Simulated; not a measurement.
# AlHO (singlet): correlated methods under varied settings at scale of all distances = 1.117, part 2 of 2

Gaussian basis; the settings change from run to run. Earlier steps stand in the parts before.

## Step 9: MRCISD+Q(relaxed)(6,5)/STO-3G

File in.yaml:

```yaml
crystal:
  periodic: [false, false, false]
  atoms:
    - {symbol: Al, position_ang: [0.000000, 0.000000, 1.600652]}
    - {symbol: O, position_ang: [0.000000, 0.000000, -0.269731]}
    - {symbol: H, position_ang: [0.000000, 0.000000, -1.330921]}
basis:
  gaussian: {orbitals: STO-3G}
correlation: {method: fic_mrcisd_q_relaxed, electrons: outside_noble_gas, active_space: {window: {electrons: 6, orbitals: 5}}}
```

Launch:

```bash
$ dft run in.yaml --threads 1 --pin off --events-out ev --progress --plain --max-ram 2393MiB
```

Standard output:

```text
Functional definition: HF
  name "HF"
  cite "Fock, Z. Phys. 61, 126 (1930) doi:10.1007/BF01340294"
  parent pbe
  exchange = exact_x
  correlation = 0
174 factors; integrals over basis functions are off by at most 3.7e-5 eV
mean field evaluation 1: about -8523.7833 eV, gradient 2.8e1 eV
mean field evaluation 2: about -8523.8205 eV, gradient 2.8e1 eV
mean field evaluation 4: about -8526.9314 eV, gradient 1.4e0 eV
mean field evaluation 8: about -8526.9397 eV, gradient 1.4e-3 eV
mean field -8526.93966388 eV, -313.3592528802 hartree, gradient 1.7e-6 eV, S^2 0.000000; 0 other end points of the search recorded, 0 dependent functions left out
reference -8526.93966388 eV, -313.3592528802 hartree; 11, 11 occupied and 4, 4 virtual orbitals, 174 factors
state -8528.06495008 eV, -313.4006063854 hartree
contracted CI cycle   1: correlation 0.00000000 eV, 0.0000000000 hartree, residual 6.41e0 eV
contracted CI cycle   2: correlation -0.90091659 eV, -0.0331080739 hartree, residual 2.62e0 eV
contracted CI cycle   3: correlation -1.13807146 eV, -0.0418233547 hartree, residual 1.36e0 eV
contracted CI cycle   4: correlation -1.17767910 eV, -0.0432789085 hartree, residual 6.72e-1 eV
contracted CI cycle   5: correlation -1.18699728 eV, -0.0436213454 hartree, residual 2.35e-1 eV
contracted CI cycle   6: correlation -1.18853554 eV, -0.0436778757 hartree, residual 9.42e-2 eV
contracted CI cycle   7: correlation -1.18876316 eV, -0.0436862404 hartree, residual 4.06e-2 eV
contracted CI cycle   8: correlation -1.18880479 eV, -0.0436877704 hartree, residual 1.65e-2 eV
contracted CI cycle   9: correlation -1.18881163 eV, -0.0436880215 hartree, residual 7.70e-3 eV
contracted CI cycle  10: correlation -1.18881303 eV, -0.0436880731 hartree, residual 3.75e-3 eV
contracted CI cycle  11: correlation -1.18881334 eV, -0.0436880845 hartree, residual 1.93e-3 eV
contracted CI cycle  12: correlation -1.18881343 eV, -0.0436880876 hartree, residual 6.44e-4 eV
state -8528.06495008 eV, -313.4006063854 hartree; corrected -8529.31473251 eV, -313.4465350426 hartree
state -8527.78695238 eV, -313.3903901583 hartree
contracted CI cycle   1: correlation 0.00000000 eV, 0.0000000000 hartree, residual 8.25e0 eV
contracted CI cycle   2: correlation -1.37549444 eV, -0.0505484882 hartree, residual 2.09e0 eV
contracted CI cycle   3: correlation -1.48284754 eV, -0.0544936420 hartree, residual 1.04e0 eV
contracted CI cycle   4: correlation -1.50208645 eV, -0.0552006587 hartree, residual 4.45e-1 eV
contracted CI cycle   5: correlation -1.50638589 eV, -0.0553586602 hartree, residual 1.78e-1 eV
contracted CI cycle   6: correlation -1.50702817 eV, -0.0553822638 hartree, residual 6.44e-2 eV
contracted CI cycle   7: correlation -1.50711392 eV, -0.0553854148 hartree, residual 1.41e-2 eV
contracted CI cycle   8: correlation -1.50711843 eV, -0.0553855809 hartree, residual 4.34e-3 eV
contracted CI cycle   9: correlation -1.50711876 eV, -0.0553855927 hartree, residual 1.80e-3 eV
contracted CI cycle  10: correlation -1.50711881 eV, -0.0553855947 hartree, residual 8.52e-4 eV
state -8527.78695238 eV, -313.3903901583 hartree; corrected -8529.35200729 eV, -313.4479048654 hartree
state -8527.78695238 eV, -313.3903901583 hartree; corrected -8529.35200729 eV, -313.4479048654 hartree
WARN: the results are in doubt because another end's mean lies 0.278 eV lower, and its corrected mean 0.037 eV higher
Total energy: -8529.35200729 eV, -313.4479048654 hartree
In doubt: another end's mean lies 0.278 eV lower, and its corrected mean 0.037 eV higher
```

Wall time 2 s (1 thread of AMD EPYC 7R43, shared host).

From the report: 28 determinants; active occupations 1.99, 1.99, 1.93, 0.04, 0.04. Mind the lines of doubt at the end of the log.

## Step 10: CCSDT(Q)/B on RHF/6-31G

File in.yaml:

```yaml
crystal:
  periodic: [false, false, false]
  atoms:
    - {symbol: Al, position_ang: [0.000000, 0.000000, 1.600652]}
    - {symbol: O, position_ang: [0.000000, 0.000000, -0.269731]}
    - {symbol: H, position_ang: [0.000000, 0.000000, -1.330921]}
basis:
  gaussian: {orbitals: 6-31G}
magnetization: {spin_polarized: false}
correlation: {method: ccsdt_q_b, electrons: valence}
accuracy: high
```

The command is unchanged.

Standard output:

```text
Functional definition: HF
  name "HF"
  cite "Fock, Z. Phys. 61, 126 (1930) doi:10.1007/BF01340294"
  parent pbe
  exchange = exact_x
  correlation = 0
463 factors; integrals over basis functions are off by at most 3.6e-9 eV
mean field evaluation 1: about -8631.9504 eV, gradient 3.9e1 eV
mean field evaluation 2: about -8631.9531 eV, gradient 3.9e1 eV
mean field evaluation 4: about -8635.1247 eV, gradient 1.6e0 eV
mean field evaluation 8: about -8635.1420 eV, gradient 1.1e-1 eV
mean field evaluation 16: about -8635.1421 eV, gradient 2.0e-8 eV
mean field -8635.14208119 eV, -317.3356183743 hartree, gradient 2.0e-8 eV, S^2 0.000000; 0 other end points of the search recorded, 0 dependent functions left out
6 core orbitals not correlated: weight in the atoms' cores, before any rotation towards them, 1.000 or more for the frozen orbitals, at most 0.000 for the correlated occupied ones
reference -8635.14208119 eV, -317.3356183743 hartree; 5, 5 occupied and 13, 13 virtual orbitals, 463 factors
second order -4.38460810 eV of doubles, -0.00000000 eV of singles
cycle   1  -4.38331928 eV  change    1.3e-3 eV  update   1.1e-1
cycle   2  -4.63452934 eV  change   -2.5e-1 eV  update   6.8e-2
cycle   3  -4.81349562 eV  change   -1.8e-1 eV  update   3.6e-2
cycle   4  -4.82121822 eV  change   -7.7e-3 eV  update   1.2e-2
cycle   5  -4.81373714 eV  change    7.5e-3 eV  update   6.8e-3
cycle   6  -4.81638258 eV  change   -2.6e-3 eV  update   3.2e-3
cycle   7  -4.81767722 eV  change   -1.3e-3 eV  update   9.6e-4
cycle   8  -4.81723041 eV  change    4.5e-4 eV  update   4.3e-4
cycle   9  -4.81720442 eV  change    2.6e-5 eV  update   1.4e-4
cycle  10  -4.81731870 eV  change   -1.1e-4 eV  update   9.3e-5
cycle  11  -4.81726351 eV  change    5.5e-5 eV  update   3.4e-5
cycle  12  -4.81726932 eV  change   -5.8e-6 eV  update   1.3e-5
cycle  13  -4.81727044 eV  change   -1.1e-6 eV  update   5.6e-6
cycle  14  -4.81726850 eV  change    1.9e-6 eV  update   1.6e-6
cycle  15  -4.81726821 eV  change    2.9e-7 eV  update   6.8e-7
cycle  16  -4.81726842 eV  change   -2.1e-7 eV  update   2.5e-7
cycle  17  -4.81726852 eV  change   -9.8e-8 eV  update   1.1e-7
cycle  18  -4.81726861 eV  change   -9.2e-8 eV  update   4.7e-8
cycle  19  -4.81726827 eV  change    3.4e-7 eV  update   7.3e-8
cycle  20  -4.81726822 eV  change    4.4e-8 eV  update   2.9e-8
cycle  21  -4.81726820 eV  change    2.6e-8 eV  update   1.5e-8
cycle  22  -4.81726819 eV  change    3.3e-9 eV  update   6.7e-9
cycle  23  -4.81726819 eV  change    1.2e-9 eV  update   2.4e-9
cycle  24  -4.81726819 eV  change   6.9e-10 eV  update   1.3e-9
cycle  25  -4.81726819 eV  change  -4.9e-10 eV  update  6.6e-10
perturbative correction -0.02009835 eV, -0.0007386008 hartree
Total energy: -8639.97944774 eV, -317.5133883159 hartree
```

It took 2.6 s on 1 thread of AMD EPYC 7R43, shared host.

From the report: correlation -4.8374 eV; T1 0.027; largest double amplitude 0.10.

## Step 11: The runs in one table

Where basis and cores are those of an earlier FCI/6-31G run (-8639.9796 eV), and the state is the same kind, the miss against it is given. † marks a result that the program doubts.

| level | correlated | functions | energy (eV) | from FCI (meV) | time |
| --- | --- | --- | --- | --- | --- |
| CCSD/6-31G (on PBE0 orbitals) | all | 24 | -8639.9342 |  | 1.5 s |
| CCSDT on RHF/6-31G | valence | 24 | -8639.9593 | 20.3 | 2.8 s |
| MRCISD+Q(2,2)/6-31G (beside a point charge) | outside noble gas | 24 | -8639.9416 |  | 0.63 s |
| CCSD on RHF/def2-TZVP | all | 74 | -8649.6450 |  | 10 s |
| MP2 on UHF/def2-SVP | valence | 37 | -8638.9687 |  | 0.51 s |
| BCCD on UHF/6-31++G** | outside noble gas | 48 | -8643.1735 |  | 7 s |
| NEVPT4(SD)(4,3)/6-31G (mean of several states, beside a point charge, relativity set) | outside noble gas | 24 | -8648.5597 |  | 1.8 s |
| MRCISD+Q(relaxed)(6,5)/STO-3G † | outside noble gas | 15 | -8529.3520 |  | 2 s |
| CCSDT(Q)/B on RHF/6-31G | valence | 24 | -8639.9794 | 0.2 | 2.6 s |

## Step 12: Summary of results

The summary covers parts 1 to 2.

```
quantity                        value
    runs                            9
quickest  MP2 on UHF/def2-SVP, 0.51 s
 slowest  CCSD on RHF/def2-TZVP, 10 s
```

**Reading.** Total energies in different bases, with other cores or another treatment of relativity can't be set against each other. CCSD on RHF/def2-TZVP took 20 times as long as MP2 on UHF/def2-SVP; the jobs differ in more than the method. Among the correlated runs with a miss given, it spans +0 to +20 meV.
